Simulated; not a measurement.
**C₂H₂ClNO: inputs that go wrong**

Aim: try 3 inputs for C₂H₂ClNO as typed, read how each ends, and find what has to change.

The runs use an electronic-structure code, Gaussian basis; the settings change from run to run.

## Step 1: The molecule

An earlier PBE0-D4 in a triple-zeta def2 set relaxation fixed the geometry.

SMILES `ClC1=NCO1`, 7 atoms, charge 0, spin multiplicity 1.

Atoms are counted from 1 here; the program's logs count them from 0.

Bond lengths: Cl1–C2 1.684 Å, C2–N3 1.276 Å, C2–O5 1.349 Å, N3–C4 1.463 Å, C4–O5 1.471 Å, C4–H6 1.090 Å, C4–H7 1.090 Å. Angles: Cl1–C2–N3 132.6°, Cl1–C2–O5 121.8°, N3–C2–O5 105.6°, C2–N3–C4 83.1°, N3–C4–O5 90.9°, N3–C4–H6 114.7°, N3–C4–H7 114.7°, O5–C4–H6 110.5°, O5–C4–H7 110.5°, H6–C4–H7 113.2°, C2–O5–C4 80.4°.

## Step 2: Try 1

Contents of in.yaml:

```yaml
crystal:
  periodic: [false, false, false]
  atoms:
    - {symbol: Cl, position_ang: [-2.216955, -1.223616, -0.586435]}
    - {symbol: C, position_ang: [-0.845009, -0.361156, -0.318359]}
    - {symbol: N, position_ang: [-0.067394, 0.366101, -1.000719]}
    - {symbol: C, position_ang: [0.776728, 0.401842, 0.107388]}
    - {symbol: O, position_ang: [-0.126949, -0.541483, 0.857920]}
    - {symbol: H, position_ang: [0.834212, 1.346495, 0.682635]}
    - {symbol: H, position_ang: [1.793070, -0.101468, 0.096061]}
basis:
  gaussian: {orbitals: ANO-RCC-VTZP, final_grid: {core_spheres: 1, valence_spheres: 1, degree: 1}}
hamiltonian: {xc: {name: wB97M-V}}
scf: {lower_state_search: full}
```

The run is started by

```console
$ dft run in.yaml --threads 2 --pin off --events-out ev --progress --plain --max-ram 4352MiB
```

The log of the run, shortened:

```text
Functional definition: wB97M-V
  name "wB97M-V"
  cite "Mardirossian & Head-Gordon, J. Chem. Phys. 144, 214110 (2016) doi:10.1063/1.4952647"
  cite "Becke, J. Chem. Phys. 107, 8554 (1997) doi:10.1063/1.475007"
  cite "Vydrov & Van Voorhis, J. Chem. Phys. 133, 244103 (2010) doi:10.1063/1.3521275"
  # Of w^i u^j: cxij and so on, Table III.
[...]
  gx(w, u) = 1 - cx + cx01*u + cx10*w
  gss(w, u) = css00 + css04*u^4 + css10*w + css20*w^2 + css43*w^4*u^3
  gos(w, u) = cos00 + cos10*w + (cos20 + cos21*u)*w^2 + (cos60 + cos61*u)*w^6
[...]
      + integral(e_c_pw_mod_opposite_spin*gos(b97_w_opposite, b97_u_opposite)) + vv10(b, c)
1309 factors; their error is unknown
294 factors; integrals over basis functions are off by at most 6.0e-6 eV
[...]
a density is far from that of the atoms, so the factors are made again for it
1595 factors; integrals over basis functions are off by at most 2.4e-4 eV
307 factors; integrals over basis functions are off by at most 5.8e-6 eV
mean field -18326.65943629 eV, -673.4923120278 hartree, gradient 1.8e-5 eV, S^2 0.000000; 0 other end points of the search recorded, 0 dependent functions left out
reference -18326.65951608 eV, -673.4923149600 hartree; 23, 23 occupied and 159, 159 virtual orbitals, 1595 factors
Total energy: -18326.65951608 eV, -673.4923149600 hartree
Relativity: scalar
```

It took 90 s on 2 threads of Arm Neoverse V1, shared host; peak memory 0.73 GiB.

**Diagnosis.** It ended without an error, which proves nothing about the input. The integration grid is far too coarse. Its coordinates are also moved off the relaxed structure. Its energy carries the error of the grid. Fix: drop final_grid and take the default grid.

## Step 3: Try 2

Contents of in.yaml:

```yaml
crystal:
  periodic: [false, false, false]
  atoms:
    - {symbol: Cl, position_ang: [-4.229994, -2.293183, -1.140720]}
    - {symbol: C, position_ang: [-1.497848, -0.766599, -0.560203]}
    - {symbol: N, position_ang: [-0.132555, 0.701314, -1.899622]}
    - {symbol: C, position_ang: [1.450082, 0.750831, 0.365758]}
    - {symbol: O, position_ang: [-0.302305, -0.958978, 1.682244]}
    - {symbol: H, position_ang: [1.532488, 2.573914, 1.319418]}
    - {symbol: H, position_ang: [3.295592, -0.135802, 0.146953]}
basis:
  gaussian: {orbitals: 6-31G}
hamiltonian: {xc: {name: BHLYP}, dispersion: d3bj}
output: {forces: true}
```

The command is unchanged.

The log of the run, shortened:

```text
Functional definition: BHLYP
  name "BHLYP"
  cite "Becke, J. Chem. Phys. 98, 1372 (1993) doi:10.1063/1.464304"
  cite "Becke, Phys. Rev. A 38, 3098 (1988) doi:10.1103/PhysRevA.38.3098"
  cite "Lee, Yang & Parr, Phys. Rev. B 37, 785 (1988) doi:10.1103/PhysRevB.37.785"
[...]
665 factors; integrals over basis functions are off by at most 2.1e-4 eV
[...]
mean field -18127.12462305 eV, -666.1595428907 hartree, gradient 1.7e-6 eV, S^2 0.000000; 6 other end points of the search recorded, 0 dependent functions left out
[...]
reference -18127.12484012 eV, -666.1595508679 hartree; 23, 23 occupied and 30, 30 virtual orbitals, 665 factors
Total energy: -18127.28087728 eV, -666.1652851277 hartree
Atom 0 at    -4.229994    -2.293183    -1.140720 Å, force     1.507274     0.904974     0.175158 eV/Å
Atom 1 at    -1.497848    -0.766599    -0.560203 Å, force     1.467600     1.266132    -0.719291 eV/Å
Atom 2 at    -0.132555     0.701314    -1.899622 Å, force    -1.682894    -2.199077     2.551576 eV/Å
Atom 3 at     1.450082     0.750831     0.365758 Å, force     2.025190     1.363902    -0.106680 eV/Å
Atom 4 at    -0.302305    -0.958978     1.682244 Å, force    -0.348913     0.311016    -1.243503 eV/Å
Atom 5 at     1.532488     2.573914     1.319418 Å, force     0.060240    -3.197019    -1.355639 eV/Å
Atom 6 at     3.295592    -0.135802     0.146953 Å, force    -3.028497     1.550072     0.698378 eV/Å
Dipole moment:     1.187938     0.747174     0.059589 e Å
```

Wall time 3.8 s (2 threads of Arm Neoverse V1, shared host).

Diagnosis: The run converged, but a converged run isn't a right one. The coordinates are in bohr but typed as ångström. The shortest distance is 2.06 Å (C4–H6), against 1.09 Å in the relaxed molecule. Its energy is no property of the relaxed molecule. Fix: take the coordinates from the file in ångström.

## Step 4: Try 3

Contents of in.yaml:

```yaml
crystal:
  periodic: [false, false, false]
  atoms:
    - {symbol: Cl, position_ang: [-2.238415, -1.213500, -0.603643]}
    - {symbol: C, position_ang: [-0.792627, -0.405666, -0.296446]}
    - {symbol: N, position_ang: [-0.070145, 0.371119, -1.005236]}
    - {symbol: C, position_ang: [0.767350, 0.397323, 0.193551]}
    - {symbol: O, position_ang: [-0.159973, -0.507469, 0.890205]}
    - {symbol: H, position_ang: [0.810957, 1.362056, 0.698206]}
    - {symbol: H, position_ang: [1.743952, -0.071863, 0.077764]}
basis:
  gaussian: {orbitals: "6-31G*"}
hamiltonian: {xc: {name: r2SCAN}}
correlation: {method: rpa}
md: {timestep: 2 fs, n_steps: 20, ensemble: nve, temperature: 1500, initial_velocities: maxwell_boltzmann, seed: 549}
```

Same command.

The log of the run:

```text
Error: forces are implemented only for Hartree–Fock and Kohn–Sham states of molecules, for MP2, coupled cluster and FCI on these and for active spaces without a correction or with SC-NEVPT2: ask for no forces
```

Run time: 0.05 s. Hardware: 2 threads of Arm Neoverse V1, shared host.

Diagnosis: Refused before any calculation. The last message tells what the program can't do with this input.

## Step 5: How the tries ended

| try | level | ended | cause | time |
| --- | --- | --- | --- | --- |
| 1 | wB97M-V/ANO-RCC-VTZP | converged | the integration grid is far too coarse | 90 s |
| 2 | BHLYP/6-31G | converged | the coordinates are in bohr but typed as ångström | 3.8 s |
| 3 | RPA/6-31G* | refused | see the message | 0.05 s |

2 converged, 1 refused. A refusal costs next to no computing time. The dangerous case is the input that converges on a wrong geometry, charge, spin, basis or grid: often only a look at the input shows it.
